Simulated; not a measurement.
According to LDA in a plane-wave PAW code, Ir in the fcc (Cu type) structure (Fm-3m) relaxes to a = 3.811 Å. Ir has 12 nearest neighbours from 2.69 Å (cuboctahedral).

Electronic character: metallic (no gap).

Measured, for comparison: a (Å) 3.831 [static lattice; 0 K; as given in Daniel Mejia-Rodriguez, S. B. Trickey, Physical review. B. (2018), arXiv:1807.09216] against 3.811. The calculation is for a static lattice.

Symmetry was held in the LDA relaxation. No spin polarisation was allowed. Spin–orbit coupling is left out wherever it is not named.

Potentials: the earlier of the program's two PAW sets. The files were generated under PBE; for other functionals the program regenerates the frozen cores, and for LDA and PBEsol the local potential too.
